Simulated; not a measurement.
# Si₂N (quartet): PBE, r2SCAN, PBE0, B3LYP, r2SCANh over vertical spin and charge gaps and displaced geometries, cc-pVDZ, part 2 of 3

Gaussian basis; cc-pVDZ, all electrons in the functionals. Earlier steps stand in the parts before.

### Step 15. r2SCAN, displaced geometry v2

in.yaml reads:

```yaml
crystal:
  periodic: [false, false, false]
  atoms:
    - {symbol: N, position_ang: [0.084376, 0.005225, -1.859902]}
    - {symbol: Si, position_ang: [-0.080498, 0.013599, -0.187809]}
    - {symbol: Si, position_ang: [-0.003878, -0.018825, 2.047711]}
basis:
  gaussian: {orbitals: cc-pVDZ}
magnetization: {spin_polarized: true, initial_magnetization: 3}
hamiltonian: {xc: {name: r2SCAN}}
output: {forces: true}
```

Started as:

```
$ dft run in.yaml --threads 1 --pin off --events-out ev --progress --plain --max-ram 2393MiB
```

The program printed:

```text
Functional definition: r2SCAN
  name "r2SCAN"
  cite "Furness, Kaplan, Ning, Perdew & Sun, J. Phys. Chem. Lett. 11, 8208 (2020) doi:10.1021/acs.jpclett.0c02405"
  cite "Furness, Kaplan, Ning, Perdew & Sun, J. Phys. Chem. Lett. 11, 9248 (2020) doi:10.1021/acs.jpclett.0c03077"
  parent r2scan
  parameter k0 = 0.174
  parameter k1 = 0.065
  parameter a1 = 4.9479
  exchange = r2scan_x(k0 = k0, k1 = k1, a1 = a1)
  correlation = r2scan_c
506 factors; integrals over basis functions are off by at most 6.8e-4 eV
mean field evaluation 1: about -17218.5839 eV, gradient 5.5e1 eV
mean field evaluation 2: about -16993.1970 eV, gradient 1.3e2 eV
mean field evaluation 4: about -17232.0911 eV, gradient 2.2e1 eV
mean field evaluation 8: about -17237.1690 eV, gradient 3.4e0 eV
mean field evaluation 16: about -17237.3113 eV, gradient 1.8e-3 eV
mean field evaluation 32: about -17237.3100 eV, gradient 3.8e-1 eV
mean field evaluation 64: about -17237.3114 eV, gradient 2.3e-2 eV
mean field evaluation 96: about -17237.0540 eV, gradient 1.8e0 eV
mean field evaluation 128: about -17237.3114 eV, gradient 8.0e-4 eV
mean field -17237.31147856 eV, -633.4595129676 hartree, gradient 1.1e-10 eV, S^2 3.794372; 7 other end points of the search recorded, 0 dependent functions left out
the calculation of the forces begins
reference -17237.31148753 eV, -633.4595132974 hartree; 19, 16 occupied and 31, 34 virtual orbitals, 506 factors
Total energy: -17237.31148753 eV, -633.4595132974 hartree
Atom 0 at     0.084376     0.005225    -1.859902 Å, force    -0.010575     0.007354    -0.612463 eV/Å
Atom 1 at    -0.080498     0.013599    -0.187809 Å, force     0.054035    -0.011077     0.331792 eV/Å
Atom 2 at    -0.003878    -0.018825     2.047711 Å, force    -0.043460     0.003724     0.280671 eV/Å
Dipole moment:    -0.063215     0.006157     0.330059 e Å
```

Run time: 1.8 min. Hardware: 1 thread of Arm Neoverse V1, shared host.

From the report: ⟨S²⟩ of the determinant 3.794 (pure quartet: 3.75).

From charge 0, quartet: -0.8 kJ/mol.

### Step 16. PBE0, charge 0, quartet

in.yaml reads:

```yaml
crystal:
  periodic: [false, false, false]
  atoms:
    - {symbol: N, position_ang: [0.000000, 0.000000, -1.854900]}
    - {symbol: Si, position_ang: [0.000000, 0.000000, -0.194400]}
    - {symbol: Si, position_ang: [0.000000, 0.000000, 2.049300]}
basis:
  gaussian: {orbitals: cc-pVDZ}
magnetization: {spin_polarized: true, initial_magnetization: 3}
hamiltonian: {xc: {name: PBE0}}
output: {forces: true, orbitals: {seedname: orbitals}}
```

The command is unchanged.

The program printed:

```text
Functional definition: PBE0
  name "PBE0"
  cite "Adamo & Barone, J. Chem. Phys. 110, 6158 (1999) doi:10.1063/1.478522"
  cite "Perdew, Burke & Ernzerhof, Phys. Rev. Lett. 77, 3865 (1996) doi:10.1103/PhysRevLett.77.3865"
  parent pbe
  parameter a = 0.25
  parameter kappa = 0.804
  parameter beta = 0.06672455060314922
  exchange = (1 - a)*pbe_x(kappa = kappa, mu = beta*pi^2/3) + a*exact_x
  correlation = pbe_c(beta = beta)
506 factors; integrals over basis functions are off by at most 6.8e-4 eV
mean field evaluation 1: about -17215.3063 eV, gradient 5.1e1 eV
mean field evaluation 2: about -17024.6146 eV, gradient 1.2e2 eV
mean field evaluation 4: about -17226.1275 eV, gradient 2.3e1 eV
mean field evaluation 8: about -17230.6321 eV, gradient 7.3e-1 eV
mean field evaluation 16: about -17230.7120 eV, gradient 3.7e-3 eV
mean field evaluation 32: about -17230.8806 eV, gradient 1.4e0 eV
mean field -17231.11926083 eV, -633.2319531632 hartree, gradient 1.1e-5 eV, S^2 3.789572; 4 other end points of the search recorded, 0 dependent functions left out
the calculation of the forces begins
reference -17231.11928185 eV, -633.2319539357 hartree; 19, 16 occupied and 31, 34 virtual orbitals, 506 factors
Total energy: -17231.11928185 eV, -633.2319539357 hartree
Atom 0 at     0.000000     0.000000    -1.854900 Å, force     0.000000    -0.000000    -0.875115 eV/Å
Atom 1 at     0.000000     0.000000    -0.194400 Å, force    -0.000000    -0.000000     0.703519 eV/Å
Atom 2 at     0.000000     0.000000     2.049300 Å, force    -0.000000     0.000000     0.171596 eV/Å
Dipole moment:    -0.000000     0.000000     0.353560 e Å
```

Run time: 6.5 s. Hardware: 1 thread of Arm Neoverse V1, shared host.

From the report: ⟨S²⟩ of the determinant 3.790 (pure quartet: 3.75).

### Step 17. PBE0, charge 0, doublet

Changes to in.yaml since step 16:

```diff
@@ -8,3 +8,3 @@
   gaussian: {orbitals: cc-pVDZ}
-magnetization: {spin_polarized: true, initial_magnetization: 3}
+magnetization: {spin_polarized: true, initial_magnetization: 1}
 hamiltonian: {xc: {name: PBE0}}
```

Launched as before.

The program printed:

```text
Functional definition: PBE0
  name "PBE0"
  cite "Adamo & Barone, J. Chem. Phys. 110, 6158 (1999) doi:10.1063/1.478522"
  cite "Perdew, Burke & Ernzerhof, Phys. Rev. Lett. 77, 3865 (1996) doi:10.1103/PhysRevLett.77.3865"
  parent pbe
  parameter a = 0.25
  parameter kappa = 0.804
  parameter beta = 0.06672455060314922
  exchange = (1 - a)*pbe_x(kappa = kappa, mu = beta*pi^2/3) + a*exact_x
  correlation = pbe_c(beta = beta)
506 factors; integrals over basis functions are off by at most 6.8e-4 eV
mean field evaluation 1: about -17213.7218 eV, gradient 5.5e1 eV
mean field evaluation 2: about -17000.4135 eV, gradient 1.3e2 eV
mean field evaluation 4: about -17223.8611 eV, gradient 3.2e1 eV
mean field evaluation 8: about -17231.4331 eV, gradient 3.5e-1 eV
mean field evaluation 16: about -17231.5064 eV, gradient 5.7e-2 eV
mean field evaluation 32: about -17231.5159 eV, gradient 5.5e-1 eV
mean field evaluation 64: about -17231.6504 eV, gradient 9.6e-6 eV
mean field evaluation 96: about -17231.2037 eV, gradient 1.3e0 eV
mean field -17231.65041891 eV, -633.2514728628 hartree, gradient 9.6e-6 eV, S^2 1.295856; 9 other end points of the search recorded, 0 dependent functions left out
the calculation of the forces begins
reference -17231.65043958 eV, -633.2514736224 hartree; 18, 17 occupied and 32, 33 virtual orbitals, 506 factors
Total energy: -17231.65043958 eV, -633.2514736224 hartree
Atom 0 at     0.000000     0.000000    -1.854900 Å, force     0.000000     0.000000     0.774619 eV/Å
Atom 1 at     0.000000     0.000000    -0.194400 Å, force    -0.000000    -0.000000    -1.032134 eV/Å
Atom 2 at     0.000000     0.000000     2.049300 Å, force     0.000000     0.000000     0.257515 eV/Å
Dipole moment:    -0.000000     0.000000     0.713738 e Å
```

Wall time 11 s (1 thread of Arm Neoverse V1, shared host).

From the report: ⟨S²⟩ of the determinant 1.296 (pure doublet: 0.75). The determinant of PBE0 (⟨S²⟩ 1.30) is far from a pure spin state, so its energy mixes those of several spin states; that is harmless only where they are near-degenerate.

From charge 0, quartet: -51.2 kJ/mol.

### Step 18. PBE0, charge 0, sextet

Changes to in.yaml since step 17:

```diff
@@ -8,4 +8,4 @@
   gaussian: {orbitals: cc-pVDZ}
-magnetization: {spin_polarized: true, initial_magnetization: 1}
+magnetization: {spin_polarized: true, initial_magnetization: 5}
 hamiltonian: {xc: {name: PBE0}}
-output: {forces: true, orbitals: {seedname: orbitals}}
+output: {orbitals: {seedname: orbitals}}
```

Same command.

The program printed, shortened:

```text
Functional definition: PBE0
  name "PBE0"
  cite "Adamo & Barone, J. Chem. Phys. 110, 6158 (1999) doi:10.1063/1.478522"
  cite "Perdew, Burke & Ernzerhof, Phys. Rev. Lett. 77, 3865 (1996) doi:10.1103/PhysRevLett.77.3865"
  parent pbe
[...]
506 factors; integrals over basis functions are off by at most 6.8e-4 eV
[...]
mean field -17227.41701254 eV, -633.0958980483 hartree, gradient 2.4e-6 eV, S^2 8.764248; 15 other end points of the search recorded, 0 dependent functions left out
reference -17227.41703492 eV, -633.0958988707 hartree; 20, 15 occupied and 30, 35 virtual orbitals, 506 factors
Total energy: -17227.41703492 eV, -633.0958988707 hartree
```

Run time: 18 s. Hardware: 1 thread of Arm Neoverse V1, shared host.

From the report: ⟨S²⟩ of the determinant 8.764 (pure sextet: 8.75).

From charge 0, quartet: +357.2 kJ/mol.

### Step 19. PBE0, charge 1, triplet

Changes to in.yaml since step 18:

```diff
@@ -8,3 +8,4 @@
   gaussian: {orbitals: cc-pVDZ}
-magnetization: {spin_polarized: true, initial_magnetization: 5}
+total_charge: 1
+magnetization: {spin_polarized: true, initial_magnetization: 2}
 hamiltonian: {xc: {name: PBE0}}
```

Same command.

The program printed, shortened:

```text
Functional definition: PBE0
  name "PBE0"
  cite "Adamo & Barone, J. Chem. Phys. 110, 6158 (1999) doi:10.1063/1.478522"
  cite "Perdew, Burke & Ernzerhof, Phys. Rev. Lett. 77, 3865 (1996) doi:10.1103/PhysRevLett.77.3865"
  parent pbe
[...]
506 factors; integrals over basis functions are off by at most 6.8e-4 eV
[...]
mean field -17222.56663024 eV, -632.9176497863 hartree, gradient 3.0e-5 eV, S^2 2.244690; 7 other end points of the search recorded, 0 dependent functions left out
reference -17222.56665125 eV, -632.9176505583 hartree; 18, 16 occupied and 32, 34 virtual orbitals, 506 factors
Total energy: -17222.56665125 eV, -632.9176505583 hartree
```

Run time: 8 s. Hardware: 1 thread of Arm Neoverse V1, shared host.

From the report: ⟨S²⟩ of the determinant 2.245 (pure triplet: 2.00).

From charge 0, quartet: +825.2 kJ/mol.

### Step 20. PBE0, charge 1, quintet

Changes to in.yaml since step 19:

```diff
@@ -9,4 +9,4 @@
 total_charge: 1
-magnetization: {spin_polarized: true, initial_magnetization: 2}
+magnetization: {spin_polarized: true, initial_magnetization: 4}
 hamiltonian: {xc: {name: PBE0}}
-output: {orbitals: {seedname: orbitals}}
+output: {forces: true, orbitals: {seedname: orbitals}}
```

Same command.

The program printed:

```text
Functional definition: PBE0
  name "PBE0"
  cite "Adamo & Barone, J. Chem. Phys. 110, 6158 (1999) doi:10.1063/1.478522"
  cite "Perdew, Burke & Ernzerhof, Phys. Rev. Lett. 77, 3865 (1996) doi:10.1103/PhysRevLett.77.3865"
  parent pbe
  parameter a = 0.25
  parameter kappa = 0.804
  parameter beta = 0.06672455060314922
  exchange = (1 - a)*pbe_x(kappa = kappa, mu = beta*pi^2/3) + a*exact_x
  correlation = pbe_c(beta = beta)
506 factors; integrals over basis functions are off by at most 6.8e-4 eV
mean field evaluation 1: about -17203.6688 eV, gradient 5.1e1 eV
mean field evaluation 2: about -16975.5579 eV, gradient 1.2e2 eV
mean field evaluation 4: about -17219.4133 eV, gradient 1.3e1 eV
mean field evaluation 8: about -17221.3213 eV, gradient 4.3e-1 eV
mean field evaluation 16: about -17221.4108 eV, gradient 5.4e-3 eV
mean field evaluation 32: about -17221.6667 eV, gradient 4.6e-1 eV
mean field -17221.68965420 eV, -632.8854215113 hartree, gradient 9.1e-6 eV, S^2 6.028801; 2 other end points of the search recorded, 0 dependent functions left out
the calculation of the forces begins
reference -17221.68967661 eV, -632.8854223348 hartree; 19, 15 occupied and 31, 35 virtual orbitals, 506 factors
Total energy: -17221.68967661 eV, -632.8854223348 hartree
Atom 0 at     0.000000     0.000000    -1.854900 Å, force    -0.000000     0.000000    -5.693468 eV/Å
Atom 1 at     0.000000     0.000000    -0.194400 Å, force     0.000000    -0.000000     5.415004 eV/Å
Atom 2 at     0.000000     0.000000     2.049300 Å, force    -0.000000     0.000000     0.278464 eV/Å
Dipole moment:    -0.000000     0.000000     0.248264 e Å
```

Run time: 5.5 s. Hardware: 1 thread of Arm Neoverse V1, shared host.

From the report: ⟨S²⟩ of the determinant 6.029 (pure quintet: 6.00).

From charge 0, quartet: +909.8 kJ/mol.

Orbitals, density, ELF and potential are computed afterwards from the orbital file.

Frontier orbitals at PBE0/cc-pVDZ (alpha spin), with the share of their density that lies nearest to each atom:

```csv
orbital,energy (eV),lies on
HOMO-1,-12.57,Si3 52 %; Si2 41 %; N1 8 %
HOMO,-12.57,Si3 52 %; Si2 41 %; N1 8 %
LUMO,-7.81,"Si2, Si3 about 45 % each; N1 10 %"
```

ELF in a plane through or near 3 of the atoms.

Ten even steps from '0' (0.00) to '9' (0.98):
```
0000000000000000000000000000
0000000000000111000111000000
0000000000000332111233210000
0000000000001454323556531000
0000001110001565334677642000
0000024432113677546788874200
0000257764433578766679997300
0001378877751028762116998500
0001589856842526851442799710
0002599723844754742871699710
0002599634844564743772699710
0001589846842636851552799710
0001378877641138762126998500
0000257764433478766679997300
0000024432113677546789874200
0000001110001565334677642000
0000000000001454323456531000
0000000000000332111233210000
0000000000000111000111000000
0000000000000000000000000000
```
The map spans 9.3 Å across and 5.2 Å up, centred on the molecule. Atoms in the plane (x, y in Å): N1 (-1.9, 0.0), Si2 (-0.2, 0.0), Si3 (2.0, 0.0).

On the surface of density 0.002 e/bohr³ the electrostatic potential runs from 3.30 V near N1 to 7.40 V near Si2.

The spin density lies nearest to N1 45 %; Si2, Si3 about 27 % each.

### Step 21. PBE0, displaced geometry v1

in.yaml reads:

```yaml
crystal:
  periodic: [false, false, false]
  atoms:
    - {symbol: N, position_ang: [-0.015433, -0.009008, -1.833260]}
    - {symbol: Si, position_ang: [-0.016266, -0.025151, -0.183913]}
    - {symbol: Si, position_ang: [0.031698, 0.034159, 2.017173]}
basis:
  gaussian: {orbitals: cc-pVDZ}
magnetization: {spin_polarized: true, initial_magnetization: 3}
hamiltonian: {xc: {name: PBE0}}
output: {forces: true, orbitals: {seedname: orbitals}}
```

The command is unchanged.

The program printed:

```text
Functional definition: PBE0
  name "PBE0"
  cite "Adamo & Barone, J. Chem. Phys. 110, 6158 (1999) doi:10.1063/1.478522"
  cite "Perdew, Burke & Ernzerhof, Phys. Rev. Lett. 77, 3865 (1996) doi:10.1103/PhysRevLett.77.3865"
  parent pbe
  parameter a = 0.25
  parameter kappa = 0.804
  parameter beta = 0.06672455060314922
  exchange = (1 - a)*pbe_x(kappa = kappa, mu = beta*pi^2/3) + a*exact_x
  correlation = pbe_c(beta = beta)
506 factors; integrals over basis functions are off by at most 7.4e-4 eV
mean field evaluation 1: about -17215.2964 eV, gradient 5.1e1 eV
mean field evaluation 2: about -17025.3903 eV, gradient 1.2e2 eV
mean field evaluation 4: about -17226.1092 eV, gradient 2.3e1 eV
mean field evaluation 8: about -17230.6404 eV, gradient 7.4e-1 eV
mean field evaluation 16: about -17230.7227 eV, gradient 2.0e-2 eV
mean field evaluation 32: about -17231.0879 eV, gradient 9.9e-9 eV
mean field evaluation 64: about -17231.0879 eV, gradient 6.2e-2 eV
mean field evaluation 96: about -17230.6464 eV, gradient 4.3e-1 eV
mean field evaluation 128: about -17231.0500 eV, gradient 2.0e0 eV
mean field -17231.08793919 eV, -633.2308021145 hartree, gradient 6.5e-11 eV, S^2 3.788429; 3 other end points of the search recorded, 0 dependent functions left out
the calculation of the forces begins
reference -17231.08796032 eV, -633.2308028907 hartree; 19, 16 occupied and 31, 34 virtual orbitals, 506 factors
Total energy: -17231.08796032 eV, -633.2308028907 hartree
Atom 0 at    -0.015433    -0.009008    -1.833260 Å, force    -0.012954    -0.009351    -1.338854 eV/Å
Atom 1 at    -0.016266    -0.025151    -0.183913 Å, force     0.007353     0.006623     0.613143 eV/Å
Atom 2 at     0.031698     0.034159     2.017173 Å, force     0.005601     0.002728     0.725711 eV/Å
Dipole moment:    -0.002462    -0.007124     0.342647 e Å
```

It took 66 s on 1 thread of Arm Neoverse V1, shared host.

From the report: ⟨S²⟩ of the determinant 3.788 (pure quartet: 3.75).

From charge 0, quartet: +3.0 kJ/mol.

### Step 22. PBE0, displaced geometry v2

in.yaml reads:

```yaml
crystal:
  periodic: [false, false, false]
  atoms:
    - {symbol: N, position_ang: [0.084376, 0.005225, -1.859902]}
    - {symbol: Si, position_ang: [-0.080498, 0.013599, -0.187809]}
    - {symbol: Si, position_ang: [-0.003878, -0.018825, 2.047711]}
basis:
  gaussian: {orbitals: cc-pVDZ}
magnetization: {spin_polarized: true, initial_magnetization: 3}
hamiltonian: {xc: {name: PBE0}}
output: {forces: true, orbitals: {seedname: orbitals}}
```

Same command.

The program printed:

```text
Functional definition: PBE0
  name "PBE0"
  cite "Adamo & Barone, J. Chem. Phys. 110, 6158 (1999) doi:10.1063/1.478522"
  cite "Perdew, Burke & Ernzerhof, Phys. Rev. Lett. 77, 3865 (1996) doi:10.1103/PhysRevLett.77.3865"
  parent pbe
  parameter a = 0.25
  parameter kappa = 0.804
  parameter beta = 0.06672455060314922
  exchange = (1 - a)*pbe_x(kappa = kappa, mu = beta*pi^2/3) + a*exact_x
  correlation = pbe_c(beta = beta)
506 factors; integrals over basis functions are off by at most 6.8e-4 eV
mean field evaluation 1: about -17215.3541 eV, gradient 5.0e1 eV
mean field evaluation 2: about -17024.8929 eV, gradient 1.2e2 eV
mean field evaluation 4: about -17226.0765 eV, gradient 2.3e1 eV
mean field evaluation 8: about -17230.5825 eV, gradient 7.6e-1 eV
mean field evaluation 16: about -17230.6625 eV, gradient 2.1e-2 eV
mean field evaluation 32: about -17231.1195 eV, gradient 3.0e-1 eV
mean field evaluation 64: about -17231.1208 eV, gradient 1.2e-5 eV
mean field -17231.12083976 eV, -633.2320111879 hartree, gradient 8.7e-11 eV, S^2 3.795492; 3 other end points of the search recorded, 0 dependent functions left out
the calculation of the forces begins
reference -17231.12086107 eV, -633.2320119712 hartree; 19, 16 occupied and 31, 34 virtual orbitals, 506 factors
Total energy: -17231.12086107 eV, -633.2320119712 hartree
Atom 0 at     0.084376     0.005225    -1.859902 Å, force    -0.044032     0.009155    -0.283965 eV/Å
Atom 1 at    -0.080498     0.013599    -0.187809 Å, force     0.090282    -0.013839     0.061425 eV/Å
Atom 2 at    -0.003878    -0.018825     2.047711 Å, force    -0.046250     0.004684     0.222540 eV/Å
Dipole moment:    -0.045035     0.003230     0.357197 e Å
```

It took 29 s on 1 thread of Arm Neoverse V1, shared host.

From the report: ⟨S²⟩ of the determinant 3.795 (pure quartet: 3.75).

From charge 0, quartet: -0.2 kJ/mol.

### Step 23. B3LYP, charge 0, quartet

in.yaml reads:

```yaml
crystal:
  periodic: [false, false, false]
  atoms:
    - {symbol: N, position_ang: [0.000000, 0.000000, -1.854900]}
    - {symbol: Si, position_ang: [0.000000, 0.000000, -0.194400]}
    - {symbol: Si, position_ang: [0.000000, 0.000000, 2.049300]}
basis:
  gaussian: {orbitals: cc-pVDZ}
magnetization: {spin_polarized: true, initial_magnetization: 3}
hamiltonian: {xc: {name: B3LYP}}
```

Same command.

The program printed, shortened:

```text
Functional definition: B3LYP
  name "B3LYP"
  cite "Stephens, Devlin, Chabalowski & Frisch, J. Phys. Chem. 98, 11623 (1994) doi:10.1021/j100096a001"
  cite "Becke, Phys. Rev. A 38, 3098 (1988) doi:10.1103/PhysRevA.38.3098"
  cite "Lee, Yang & Parr, Phys. Rev. B 37, 785 (1988) doi:10.1103/PhysRevB.37.785"
  cite "Vosko, Wilk & Nusair, Can. J. Phys. 58, 1200 (1980) doi:10.1139/p80-159"
[...]
506 factors; integrals over basis functions are off by at most 6.8e-4 eV
[...]
mean field -17240.34586599 eV, -633.5710246490 hartree, gradient 1.4e-5 eV, S^2 3.781447; 5 other end points of the search recorded, 0 dependent functions left out
reference -17240.34605723 eV, -633.5710316769 hartree; 19, 16 occupied and 31, 34 virtual orbitals, 506 factors
Total energy: -17240.34605723 eV, -633.5710316769 hartree
```

It took 6.5 s on 1 thread of Arm Neoverse V1, shared host.

From the report: ⟨S²⟩ of the determinant 3.781 (pure quartet: 3.75).

### Step 24. B3LYP, charge 0, doublet

Changes to in.yaml since step 23:

```diff
@@ -8,3 +8,3 @@
   gaussian: {orbitals: cc-pVDZ}
-magnetization: {spin_polarized: true, initial_magnetization: 3}
+magnetization: {spin_polarized: true, initial_magnetization: 1}
 hamiltonian: {xc: {name: B3LYP}}
```

Same command.

The program printed, shortened:

```text
Functional definition: B3LYP
  name "B3LYP"
  cite "Stephens, Devlin, Chabalowski & Frisch, J. Phys. Chem. 98, 11623 (1994) doi:10.1021/j100096a001"
  cite "Becke, Phys. Rev. A 38, 3098 (1988) doi:10.1103/PhysRevA.38.3098"
  cite "Lee, Yang & Parr, Phys. Rev. B 37, 785 (1988) doi:10.1103/PhysRevB.37.785"
  cite "Vosko, Wilk & Nusair, Can. J. Phys. 58, 1200 (1980) doi:10.1139/p80-159"
[...]
506 factors; integrals over basis functions are off by at most 6.8e-4 eV
[...]
mean field -17241.02887701 eV, -633.5961248410 hartree, gradient 1.8e-5 eV, S^2 1.145527; 10 other end points of the search recorded, 0 dependent functions left out
reference -17241.02907035 eV, -633.5961319460 hartree; 18, 17 occupied and 32, 33 virtual orbitals, 506 factors
Total energy: -17241.02907035 eV, -633.5961319460 hartree
```

It took 12 s on 1 thread of Arm Neoverse V1, shared host.

From the report: ⟨S²⟩ of the determinant 1.146 (pure doublet: 0.75).

From charge 0, quartet: -65.9 kJ/mol.

### Step 25. B3LYP, charge 0, sextet

Changes to in.yaml since step 24:

```diff
@@ -8,3 +8,3 @@
   gaussian: {orbitals: cc-pVDZ}
-magnetization: {spin_polarized: true, initial_magnetization: 1}
+magnetization: {spin_polarized: true, initial_magnetization: 5}
 hamiltonian: {xc: {name: B3LYP}}
```

Launched as before.

The program printed, shortened:

```text
Functional definition: B3LYP
  name "B3LYP"
  cite "Stephens, Devlin, Chabalowski & Frisch, J. Phys. Chem. 98, 11623 (1994) doi:10.1021/j100096a001"
  cite "Becke, Phys. Rev. A 38, 3098 (1988) doi:10.1103/PhysRevA.38.3098"
  cite "Lee, Yang & Parr, Phys. Rev. B 37, 785 (1988) doi:10.1103/PhysRevB.37.785"
  cite "Vosko, Wilk & Nusair, Can. J. Phys. 58, 1200 (1980) doi:10.1139/p80-159"
[...]
506 factors; integrals over basis functions are off by at most 6.8e-4 eV
[...]
mean field -17236.45388002 eV, -633.4279968028 hartree, gradient 4.8e-6 eV, S^2 8.766785; 23 other end points of the search recorded, 0 dependent functions left out
reference -17236.45407002 eV, -633.4280037849 hartree; 20, 15 occupied and 30, 35 virtual orbitals, 506 factors
Total energy: -17236.45407002 eV, -633.4280037849 hartree
```

Run time: 34 s. Hardware: 1 thread of Arm Neoverse V1, shared host.

From the report: ⟨S²⟩ of the determinant 8.767 (pure sextet: 8.75).

From charge 0, quartet: +375.5 kJ/mol.

(Continued in part 3 of 3.)
